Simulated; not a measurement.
**Question.** Pt (fcc (Cu type), space group No. 225) is relaxed with the unnamed program at the LDA level (PAW). What lattice parameters of the conventional cell result?

**Answer.** a = 3.894 Å.

Measured, for comparison: a (Å) 3.913 [static lattice; 0 K; as given in Daniel Mejia-Rodriguez, S. B. Trickey, Physical review. B. (2018), arXiv:1807.09216] against 3.894. The calculation is for a static lattice.

Space group Fm-3m (fcc (Cu type)). Symmetry was held in the LDA relaxation. No spin polarisation was allowed. Spin–orbit coupling is left out wherever it is not named.

Potentials: the later of the program's two PAW sets.
